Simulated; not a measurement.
# P2 (triplet): wave-function methods side by side at distance P1–P2 = 1.614 Å, 6-31G, part 2 of 2

Gaussian basis; 6-31G, core rule «outside noble gas», up to 10 orbitals frozen. Earlier steps stand in the parts before.

## (13) CASSCF and NEVPT2, 4 electrons in 4 orbitals

in.yaml reads:

```yaml
crystal:
  periodic: [false, false, false]
  atoms:
    - {symbol: P, position_ang: [0.000000, 0.000000, 0.000000]}
    - {symbol: P, position_ang: [0.000000, 0.000000, 1.614000]}
basis:
  gaussian: {orbitals: 6-31G}
magnetization: {spin_polarized: false, initial_magnetization: 2}
correlation: {method: sc_nevpt2, electrons: outside_noble_gas, active_space: {window: {electrons: 4, orbitals: 4}}}
```

Started as:

```bash
> dft run in.yaml --threads 1 --pin off --events-out ev --progress --plain --max-ram 2393MiB
```

Standard output, cut to the lines that bear on the results:

```text
Functional definition: HF
  name "HF"
  cite "Fock, Z. Phys. 61, 126 (1930) doi:10.1007/BF01340294"
  parent pbe
[...]
280 factors; integrals over basis functions are off by at most 9.8e-5 eV
[...]
mean field -18533.46564659 eV, -681.0923000779 hartree, gradient 3.2e-6 eV, S^2 2.000000; 18 other end points of the search recorded, 0 dependent functions left out
[...]
reference -18533.45380128 eV, -681.0918647707 hartree; 16, 14 occupied and 10, 12 virtual orbitals, 280 factors
state -18534.18096332 eV, -681.1185874831 hartree
state -18534.18096332 eV, -681.1185874831 hartree; corrected -18535.67410408 eV, -681.1734593940 hartree
Total energy: -18535.67410408 eV, -681.1734593940 hartree
```

Wall time 1.4 s (1 thread of Arm Neoverse V1, shared host).

From the report: 8 determinants; active occupations 1.46, 1.46, 0.54, 0.54.

## (14) CASSCF and MRCISD+Q, 10 electrons in 8 orbitals

in.yaml reads:

```yaml
crystal:
  periodic: [false, false, false]
  atoms:
    - {symbol: P, position_ang: [0.000000, 0.000000, 0.000000]}
    - {symbol: P, position_ang: [0.000000, 0.000000, 1.614000]}
basis:
  gaussian: {orbitals: 6-31G}
magnetization: {spin_polarized: false, initial_magnetization: 2}
correlation: {method: fic_mrcisd_q, electrons: outside_noble_gas, active_space: {window: {electrons: 10, orbitals: 8}, shells: [{species: P, l: s, shell: 3}, {species: P, l: p, shell: 3}]}}
```

Same command.

Standard output, cut to the lines that bear on the results:

```text
Functional definition: HF
  name "HF"
  cite "Fock, Z. Phys. 61, 126 (1930) doi:10.1007/BF01340294"
  parent pbe
[...]
493 factors; integrals over basis functions are off by at most 4.3e-8 eV
[...]
mean field -18533.46579209 eV, -681.0923054251 hartree, gradient 2.2e-6 eV, S^2 2.000000; 18 other end points of the search recorded, 0 dependent functions left out
reference -18533.46579209 eV, -681.0923054251 hartree; 16, 14 occupied and 10, 12 virtual orbitals, 493 factors
state -18535.39680870 eV, -681.1632689764 hartree
contracted CI cycle   1: correlation 0.00000000 eV, 0.0000000000 hartree, residual 6.75e0 eV
contracted CI cycle   2: correlation -1.07627205 eV, -0.0395522683 hartree, residual 1.35e0 eV
contracted CI cycle   3: correlation -1.11924519 eV, -0.0411315020 hartree, residual 2.87e-1 eV
contracted CI cycle   4: correlation -1.12134155 eV, -0.0412085419 hartree, residual 6.50e-2 eV
contracted CI cycle   5: correlation -1.12144218 eV, -0.0412122399 hartree, residual 1.34e-2 eV
contracted CI cycle   6: correlation -1.12144615 eV, -0.0412123858 hartree, residual 2.61e-3 eV
contracted CI cycle   7: correlation -1.12144630 eV, -0.0412123915 hartree, residual 5.62e-4 eV
state -18535.39680870 eV, -681.1632689764 hartree; corrected -18536.55299420 eV, -681.2057580100 hartree
Total energy: -18536.55299420 eV, -681.2057580100 hartree
Checks for a lower state left out: starts, orbital_swaps
```

It took 3.1 s on 1 thread of Arm Neoverse V1, shared host.

From the report: 392 determinants; active occupations 1.99, 1.98, 1.96, 1.93, 1.02, 1.02, 0.08, 0.02.

## (15) CASSCF and NEVPT2, 10 electrons in 8 orbitals

in.yaml reads:

```yaml
crystal:
  periodic: [false, false, false]
  atoms:
    - {symbol: P, position_ang: [0.000000, 0.000000, 0.000000]}
    - {symbol: P, position_ang: [0.000000, 0.000000, 1.614000]}
basis:
  gaussian: {orbitals: 6-31G}
magnetization: {spin_polarized: false, initial_magnetization: 2}
correlation: {method: sc_nevpt2, electrons: outside_noble_gas, active_space: {window: {electrons: 10, orbitals: 8}, shells: [{species: P, l: s, shell: 3}, {species: P, l: p, shell: 3}]}}
```

The command is unchanged.

Standard output, cut to the lines that bear on the results:

```text
Functional definition: HF
  name "HF"
  cite "Fock, Z. Phys. 61, 126 (1930) doi:10.1007/BF01340294"
  parent pbe
[...]
493 factors; integrals over basis functions are off by at most 4.3e-8 eV
[...]
mean field -18533.46579209 eV, -681.0923054251 hartree, gradient 2.2e-6 eV, S^2 2.000000; 18 other end points of the search recorded, 0 dependent functions left out
reference -18533.46579209 eV, -681.0923054251 hartree; 16, 14 occupied and 10, 12 virtual orbitals, 493 factors
state -18535.39680870 eV, -681.1632689764 hartree
state -18535.39680870 eV, -681.1632689764 hartree; corrected -18536.22465160 eV, -681.1936916418 hartree
Total energy: -18536.22465160 eV, -681.1936916418 hartree
Checks for a lower state left out: starts, orbital_swaps
```

Wall time 2.4 s (1 thread of Arm Neoverse V1, shared host).

From the report: 392 determinants; active occupations 1.99, 1.98, 1.96, 1.93, 1.02, 1.02, 0.08, 0.02.

## (16) Full CI

in.yaml reads:

```yaml
crystal:
  periodic: [false, false, false]
  atoms:
    - {symbol: P, position_ang: [0.000000, 0.000000, 0.000000]}
    - {symbol: P, position_ang: [0.000000, 0.000000, 1.614000]}
basis:
  gaussian: {orbitals: 6-31G}
magnetization: {spin_polarized: false, initial_magnetization: 2}
correlation: {method: fci, electrons: outside_noble_gas}
```

Same command.

Standard output, cut to the lines that bear on the results:

```text
Functional definition: HF
  name "HF"
  cite "Fock, Z. Phys. 61, 126 (1930) doi:10.1007/BF01340294"
  parent pbe
[...]
493 factors; integrals over basis functions are off by at most 4.3e-8 eV
[...]
mean field -18533.46579209 eV, -681.0923054251 hartree, gradient 2.2e-6 eV, S^2 2.000000; 18 other end points of the search recorded, 0 dependent functions left out
[...]
determinant -18533.45395846 eV, -681.0918705473 hartree, with singles and doubles -18536.44901228 eV, -681.2019367447 hartree
determinant -18533.28008969 eV, -681.0854809877 hartree, with singles and doubles -18535.72927692 eV, -681.1754869581 hartree
determinant -18532.52706134 eV, -681.0578077062 hartree, with singles and doubles -18534.85744731 eV, -681.1434478112 hartree
10 core orbitals not correlated: weight in the atoms' cores, before any rotation towards them, 1.000 or more for the frozen orbitals, at most 0.000 for the correlated occupied ones
reference -18533.45395846 eV, -681.0918705473 hartree; 6, 4 occupied and 10, 12 virtual orbitals, 493 factors
state -18536.56075745 eV, -681.2060433041 hartree
Total energy: -18536.56075745 eV, -681.2060433041 hartree
```

Wall time 29 s (1 thread of Arm Neoverse V1, shared host); peak memory 0.3 GiB.

From the report: 2,384,928 determinants, symmetry B2g.

## (17) How many determinants matter

Natural occupations of the FCI state about the gap (report; correlated orbitals 2 to 11): 1.967, 1.941, 1.923, 1.020, 1.013, 0.080, 0.020, 0.010, 0.009, 0.009. The count of effectively unpaired electrons, Σ n²(2 − n)², is 2.07; a single determinant of this spin has 2.

## (18) All levels against the top one

The yardstick is full CI for this spin, exact in this basis with these frozen cores. Rows without a time come out of other runs: HF, MP2 and CCSD of CCSD(T), CCSDT of CCSDT(Q), CASSCF and MRCISD of the multireference runs. The times of RCCSD(T), UCCSD(T) include forces.

Differences are taken before rounding.

| method | energy from the lowest RHF (kcal/mol) | from FCI (kcal/mol) | time |
| --- | --- | --- | --- |
| RHF | 0.00 | +71.37 |  |
| UHF | -2.25 | +69.12 |  |
| RMP2 | -63.46 | +7.91 |  |
| UMP2 | -61.69 | +9.69 |  |
| CISD | -63.72 | +7.66 | 1.2 s |
| RCCSD | -68.79 | +2.58 |  |
| UCCSD | -69.00 | +2.38 |  |
| RCCSD(T) | -70.55 | +0.82 | 1.9 s |
| UCCSD(T) | -70.59 | +0.78 | 1.3 s |
| BCCD(T) | -70.54 | +0.84 | 1.8 s |
| RCCSDT | -70.83 | +0.54 |  |
| UCCSDT | -70.86 | +0.52 |  |
| CISDTQ | -71.13 | +0.24 | 8.5 s |
| RCCSDT(Q) | -71.32 | +0.05 | 5.5 s |
| UCCSDT(Q) | -71.31 | +0.06 | 3.9 s |
| RCCSDTQ | -71.33 | +0.04 | 30 s |
| UCCSDTQ | -71.34 | +0.03 | 30 s |
| CASSCF valence | -44.53 | +26.84 |  |
| NEVPT2 valence | -63.62 | +7.75 | 2.4 s |
| MRCISD valence | -70.39 | +0.98 |  |
| MRCISD+Q valence | -71.20 | +0.18 | 3.1 s |
| FCI | -71.37 | 0 | 29 s |

Among the levels timed on like hardware and quicker than the yardstick, those that no quicker one beats, quickest first: CISD (1.2 s, +7.66 kcal/mol); UCCSD(T) (1.3 s, +0.78 kcal/mol); MRCISD+Q valence (3.1 s, +0.18 kcal/mol); UCCSDT(Q) (3.9 s, +0.06 kcal/mol); RCCSDT(Q) (5.5 s, +0.05 kcal/mol).

Left out of the table: CASSCF pair, NEVPT2 pair, MRCISD pair, MRCISD+Q pair (the active space lost an orbital or holds another state than full CI finds).

## (19) Summary of results

This closing draws on all 2 parts.

| quantity | value |
| --- | --- |
| FCI below the RHF energy | -3.0951 eV |
| RMP2 from FCI | +7.91 kcal/mol |
| UMP2 from FCI | +9.69 kcal/mol |
| RCCSD from FCI | +2.58 kcal/mol |
| RCCSD(T) from FCI | +0.82 kcal/mol |
| UCCSD(T) from FCI | +0.78 kcal/mol |
| RCCSDT(Q) from FCI | +0.05 kcal/mol |
| UCCSDT(Q) from FCI | +0.06 kcal/mol |
| NEVPT2 valence from FCI | +7.75 kcal/mol |
| MRCISD+Q valence from FCI | +0.18 kcal/mol |
| levels within 1 kcal/mol (43 meV) | RCCSD(T), UCCSD(T), BCCD(T), RCCSDT, UCCSDT, CISDTQ, RCCSDT(Q), UCCSDT(Q), RCCSDTQ, UCCSDTQ, MRCISD valence, MRCISD+Q valence |
| T1 diagnostic | 0.013 |
| effectively unpaired electrons | 2.07 |

RCCSD(T) lands +0.82 kcal/mol from the yardstick (1.2 % of the correlation energy). One determinant dominates. Of the multireference levels listed MRCISD+Q valence comes nearest in total energy (+0.18 kcal/mol), which doesn't show that its space is the better one. Coupled cluster took another determinant than the lowest Hartree-Fock one. These misses are within one basis, not against nature; the frozen cores of restricted and unrestricted runs differ, which can shift their rows.

For cost: RCCSDT(Q) gets within 0.05 kcal/mol in 5.5 s, where FCI took 29 s; the quickest level in the cost chart, CISD, takes 1.2 s and misses by 7.66 kcal/mol.
